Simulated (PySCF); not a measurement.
C$_{4}$H$_{10}$, triplet, at the geometry of the source list (a higher spin typed on purpose: for a closed-shell molecule this is an excited state); R2SCAN/6-31G* (PySCF).

The PySCF input:
```python
from pyscf import gto, scf, dft

mol = gto.M(
    atom='''
C    -0.035900    1.363400   -0.488500
C     0.029800    0.121900    0.396500
C     1.260300   -0.712500    0.052500
C    -1.239100   -0.711200    0.239800
H     0.858100    1.970800   -0.365100
H    -0.114500    1.078200   -1.535700
H    -0.900900    1.971700   -0.233400
H     0.108200    0.443300    1.441700
H     2.168900   -0.128500    0.181900
H     1.213200   -1.048200   -0.981500
H     1.322100   -1.588500    0.694500
H    -1.205500   -1.587200    0.883800
H    -2.117700   -0.126300    0.503100
H    -1.347000   -1.046900   -0.789700
''',
    basis='6-31g*',
    charge=0,
    spin=2,
    verbose=4,
)

mf = dft.UKS(mol)
mf.xc = 'r2scan'
mf.diis_space = 2
mf.kernel()
mf.analyze()
```

### Question
Write the output that PySCF gives for this input, abridged.

### Answer

```
PySCF version 2.14.0

[INPUT] verbose = 4
[INPUT] num. atoms = 14
[INPUT] num. electrons = 34
[INPUT] charge = 0
[INPUT] spin (= nelec alpha-beta = 2S) = 2
[INPUT] symmetry False subgroup None
[INPUT] Mole.unit = angstrom
[INPUT] Symbol           X                Y                Z      unit          X                Y                Z       unit  Magmom
[...]
nuclear repulsion = 135.248882099874
number of shells = 44
number of NR pGTOs = 148
number of NR cGTOs = 76
basis = 6-31g*
ecp = {}

******** <class 'pyscf.dft.uks.UKS'> ********
method = UKS
initial guess = minao
damping factor = 0
level_shift factor = 0
DIIS = <class 'pyscf.scf.diis.CDIIS'>
diis_start_cycle = 1
diis_space = 2
diis_damp = 0
SCF conv_tol = 1e-09
SCF conv_tol_grad = None
SCF max_cycles = 50
direct_scf = True
direct_scf_tol = 1e-13
number electrons alpha = 18  beta = 16
XC library pyscf.dft.libxc version 7.1.2
    S. Lehtola, C. Steigemann, M. J. T. Oliveira, and M. A. L. Marques,  SoftwareX 7, 1–5 (2018)
XC functionals = r2scan
    J. W. Furness, A. D. Kaplan, J. Ning, J. P. Perdew, and J. Sun,  J. Phys. Chem. Lett. 11, 8208–8215 (2020)
    J. W. Furness, A. D. Kaplan, J. Ning, J. P. Perdew, and J. Sun,  J. Phys. Chem. Lett. 11, 9248–9248 (2020)
    J. W. Furness, A. D. Kaplan, J. Ning, J. P. Perdew, and J. Sun,  J. Phys. Chem. Lett. 11, 8208–8215 (2020)
    J. W. Furness, A. D. Kaplan, J. Ning, J. P. Perdew, and J. Sun,  J. Phys. Chem. Lett. 11, 9248–9248 (2020)
radial grids:
    Treutler-Ahlrichs [JCP 102, 346 (1995); DOI:10.1063/1.469408] (M4) radial grids

becke partition: Becke, JCP 88, 2547 (1988); DOI:10.1063/1.454033
pruning grids: <function nwchem_prune>
grids dens level: 3
symmetrized grids: False
atomic radii adjust function: <function treutler_atomic_radii_adjust>
small_rho_cutoff = 0
Set gradient conv threshold to 3.16228e-05
tot grids = 154552
init E= -158.247974415066

cycle= 1 E= -157.918422946337  delta_E= 0.33  |g|= 0.322  |ddm|=  6.6

cycle= 2 E= -157.802853652798  delta_E= 0.116  |g|= 0.521  |ddm|=  5.6

cycle= 3 E= -157.961643538364  delta_E= -0.159  |g|= 0.156  |ddm|= 5.61

cycle= 4 E= -157.940611632276  delta_E= 0.021  |g|= 0.252  |ddm|= 4.59

cycle= 5 E= -157.979150875814  delta_E= -0.0385  |g|= 0.0648  |ddm|= 1.56

cycle= 6 E= -157.966654687695  delta_E= 0.0125  |g|= 0.147  |ddm|=  2.1

cycle= 7 E= -157.981505008696  delta_E= -0.0149  |g|= 0.0312  |ddm|= 2.03

cycle= 8 E= -157.981269006411  delta_E= 0.000236  |g|= 0.0368  |ddm|= 0.318

cycle= 9 E= -157.98168322392  delta_E= -0.000414  |g|= 0.0258  |ddm|= 0.228

cycle= 10 E= -157.980252577744  delta_E= 0.00143  |g|= 0.053  |ddm|= 0.895

cycle= 11 E= -157.981753733788  delta_E= -0.0015  |g|= 0.0241  |ddm|= 0.701

cycle= 12 E= -157.980764462238  delta_E= 0.000989  |g|= 0.0452  |ddm|= 0.335

cycle= 13 E= -157.981496930516  delta_E= -0.000732  |g|= 0.0313  |ddm|= 0.592

cycle= 14 E= -157.979921501166  delta_E= 0.00158  |g|= 0.0571  |ddm|= 0.932

cycle= 15 E= -157.981509645165  delta_E= -0.00159  |g|= 0.0309  |ddm|= 0.506

cycle= 16 E= -157.978617119366  delta_E= 0.00289  |g|= 0.072  |ddm|= 1.01

cycle= 17 E= -157.981249781022  delta_E= -0.00263  |g|= 0.0364  |ddm|= 1.08

cycle= 18 E= -157.979297233887  delta_E= 0.00195  |g|= 0.0645  |ddm|= 0.54

cycle= 19 E= -157.980653535678  delta_E= -0.00136  |g|= 0.047  |ddm|= 0.682

cycle= 20 E= -157.976037472191  delta_E= 0.00462  |g|= 0.0939  |ddm|= 1.63

cycle= 21 E= -157.980669874633  delta_E= -0.00463  |g|= 0.0466  |ddm|= 1.02

cycle= 22 E= -157.974501026646  delta_E= 0.00617  |g|= 0.106  |ddm|= 1.28

cycle= 23 E= -157.979761453255  delta_E= -0.00526  |g|= 0.0589  |ddm|= 1.61

cycle= 24 E= -157.974524437155  delta_E= 0.00524  |g|= 0.105  |ddm|= 1.05

cycle= 25 E= -157.978576185669  delta_E= -0.00405  |g|= 0.0724  |ddm|= 0.815

cycle= 26 E= -157.965365624168  delta_E= 0.0132  |g|= 0.155  |ddm|= 2.66

cycle= 27 E= -157.978292451196  delta_E= -0.0129  |g|= 0.0745  |ddm|= 1.92

cycle= 28 E= -157.965067744614  delta_E= 0.0132  |g|= 0.158  |ddm|= 1.54

cycle= 29 E= -157.974743350847  delta_E= -0.00968  |g|= 0.103  |ddm|=  2.4

cycle= 30 E= -157.956698287157  delta_E= 0.018  |g|= 0.188  |ddm|=  2.1

cycle= 31 E= -157.971222749047  delta_E= -0.0145  |g|= 0.126  |ddm|= 1.11

cycle= 32 E= -157.93190844828  delta_E= 0.0393  |g|= 0.266  |ddm|= 4.38

cycle= 33 E= -157.96760959052  delta_E= -0.0357  |g|= 0.143  |ddm|= 3.46

cycle= 34 E= -157.930299077436  delta_E= 0.0373  |g|= 0.277  |ddm|= 2.19

cycle= 35 E= -157.950539130259  delta_E= -0.0202  |g|= 0.211  |ddm|=  4.1

cycle= 36 E= -157.842984304871  delta_E= 0.108  |g|= 0.425  |ddm|= 4.17

cycle= 37 E= -157.936383098577  delta_E= -0.0934  |g|= 0.257  |ddm|= 2.03

cycle= 38 E= -157.815911683167  delta_E= 0.12  |g|= 0.488  |ddm|= 6.66

cycle= 39 E= -157.897337409691  delta_E= -0.0814  |g|= 0.333  |ddm|= 5.57

cycle= 40 E= -157.750974545253  delta_E= 0.146  |g|= 0.555  |ddm|= 3.86

cycle= 41 E= -157.826672227838  delta_E= -0.0757  |g|= 0.469  |ddm|=  6.2

cycle= 42 E= -157.532477593969  delta_E= 0.294  |g|= 0.761  |ddm|= 6.73

cycle= 43 E= -157.735760327763  delta_E= -0.203  |g|= 0.576  |ddm|= 4.21

cycle= 44 E= -157.516304000266  delta_E= 0.219  |g|= 0.826  |ddm|= 7.97

cycle= 45 E= -157.59582902812  delta_E= -0.0795  |g|= 0.707  |ddm|= 6.57

cycle= 46 E= -157.426347130975  delta_E= 0.169  |g|= 0.918  |ddm|= 6.58

cycle= 47 E= -157.519014780203  delta_E= -0.0927  |g|= 0.821  |ddm|= 8.46

cycle= 48 E= -157.175106685503  delta_E= 0.344  |g|= 1.05  |ddm|= 8.77

cycle= 49 E= -157.472209440042  delta_E= -0.297  |g|= 0.865  |ddm|= 5.84

cycle= 50 E= -157.186128004115  delta_E= 0.286  |g|= 1.08  |ddm|=  9.1
SCF not converged.
SCF energy = -157.186128004115 after 50 cycles  <S^2> = 2.0032564  2S+1 = 3.0021701
**** SCF Summaries ****
Total Energy =                        -157.186128004115375
Nuclear Repulsion Energy =             135.248882099874237
One-electron Energy =                 -474.258975159354918
Two-electron Energy =                  181.823965055365278
Two-electron Coulomb Energy =          207.103013075662659
DFT Exchange-Correlation Energy =      -25.279048020297392
**** MO energy ****
                             alpha | beta                alpha | beta
[...]
To work with the spin densities directly, `use mulliken_meta_spin()` only printing them here.

 ** Mulliken spin pop alpha/beta on meta-lowdin orthogonal AOs **
 ** Mulliken Spin Density (per AO)  **
spin_pop of  0 C 1s        0.00000
spin_pop of  0 C 2s        0.11358
spin_pop of  0 C 3s        0.00577
spin_pop of  0 C 2px      -0.00450
spin_pop of  0 C 2py       0.01528
spin_pop of  0 C 2pz       0.06065
spin_pop of  0 C 3px       0.00014
spin_pop of  0 C 3py       0.00428
spin_pop of  0 C 3pz       0.00419
spin_pop of  0 C 3dxy      0.00002
spin_pop of  0 C 3dyz      0.00037
spin_pop of  0 C 3dz^2     0.00153
spin_pop of  0 C 3dxz      0.00005
spin_pop of  0 C 3dx2-y2   -0.00001
spin_pop of  1 C 1s       -0.00001
spin_pop of  1 C 2s        0.03441
spin_pop of  1 C 3s        0.00056
spin_pop of  1 C 2px       0.00015
spin_pop of  1 C 2py       0.05672
spin_pop of  1 C 2pz       0.35429
spin_pop of  1 C 3px       0.00028
spin_pop of  1 C 3py       0.00031
spin_pop of  1 C 3pz       0.00072
spin_pop of  1 C 3dxy      0.00000
spin_pop of  1 C 3dyz     -0.00000
spin_pop of  1 C 3dz^2     0.00001
spin_pop of  1 C 3dxz     -0.00005
spin_pop of  1 C 3dx2-y2    0.00001
spin_pop of  2 C 1s       -0.00000
spin_pop of  2 C 2s        0.01413
spin_pop of  2 C 3s        0.00072
spin_pop of  2 C 2px       0.01281
spin_pop of  2 C 2py       0.00159
spin_pop of  2 C 2pz       0.00628
spin_pop of  2 C 3px       0.00227
spin_pop of  2 C 3py       0.00110
spin_pop of  2 C 3pz       0.00030
spin_pop of  2 C 3dxy      0.00000
spin_pop of  2 C 3dyz      0.00023
spin_pop of  2 C 3dz^2     0.00010
spin_pop of  2 C 3dxz      0.00011
spin_pop of  2 C 3dx2-y2   -0.00000
spin_pop of  3 C 1s       -0.00000
spin_pop of  3 C 2s        0.04658
spin_pop of  3 C 3s        0.00285
spin_pop of  3 C 2px       0.02428
spin_pop of  3 C 2py       0.00205
spin_pop of  3 C 2pz      -0.00310
spin_pop of  3 C 3px       0.00461
spin_pop of  3 C 3py       0.00270
spin_pop of  3 C 3pz       0.00102
spin_pop of  3 C 3dxy      0.00033
spin_pop of  3 C 3dyz      0.00041
spin_pop of  3 C 3dz^2     0.00004
spin_pop of  3 C 3dxz      0.00025
spin_pop of  3 C 3dx2-y2    0.00008
spin_pop of  4 H 1s        0.04381
spin_pop of  4 H 2s        0.01457
spin_pop of  5 H 1s        0.24515
spin_pop of  5 H 2s        0.10910
spin_pop of  6 H 1s        0.07326
spin_pop of  6 H 2s        0.03120
spin_pop of  7 H 1s        0.40210
spin_pop of  7 H 2s        0.00172
spin_pop of  8 H 1s        0.01864
spin_pop of  8 H 2s        0.00238
spin_pop of  9 H 1s        0.03935
spin_pop of  9 H 2s        0.01158
spin_pop of  10 H 1s        0.01343
spin_pop of  10 H 2s        0.00136
spin_pop of  11 H 1s        0.02513
spin_pop of  11 H 2s        0.00600
spin_pop of  12 H 1s        0.07728
spin_pop of  12 H 2s        0.02653
spin_pop of  13 H 1s        0.05796
spin_pop of  13 H 2s        0.02895
 ** Mulliken Spin Density (per atom)  **
spin density of  0 C =      0.20136
spin density of  1 C =      0.44741
spin density of  2 C =      0.03964
spin density of  3 C =      0.08210
spin density of  4 H =      0.05838
spin density of  5 H =      0.35425
spin density of  6 H =      0.10446
spin density of  7 H =      0.40382
spin density of  8 H =      0.02103
spin density of  9 H =      0.05093
spin density of  10 H =      0.01479
spin density of  11 H =      0.03113
spin density of  12 H =      0.10381
spin density of  13 H =      0.08691
 ** Mulliken pop alpha/beta on meta-lowdin orthogonal AOs **
 ** Mulliken pop       alpha | beta **
In total            18.00000 | 16.00000
 ** Mulliken atomic charges   ( Nelec_alpha | Nelec_beta ) **
charge of  0C =     -1.00880  (     3.60508      3.40372 )
charge of  1C =      1.27283  (     2.58729      2.13988 )
charge of  2C =     -0.30171  (     3.17068      3.13104 )
charge of  3C =     -0.73196  (     3.40703      3.32493 )
charge of  4H =      0.13790  (     0.46024      0.40186 )
charge of  5H =     -0.22138  (     0.78782      0.43356 )
charge of  6H =      0.06463  (     0.51992      0.41546 )
charge of  7H =      0.44966  (     0.47708      0.07326 )
charge of  8H =      0.05734  (     0.48185      0.46082 )
charge of  9H =      0.00623  (     0.52235      0.47142 )
charge of  10H =      0.08854  (     0.46313      0.44834 )
charge of  11H =      0.13921  (     0.44596      0.41483 )
charge of  12H =      0.01321  (     0.54530      0.44149 )
charge of  13H =      0.03432  (     0.52629      0.43939 )
Dipole moment(X, Y, Z, Debye):  4.61016, -2.32854, 12.67167
```

The run did not converge; its last values are not results.
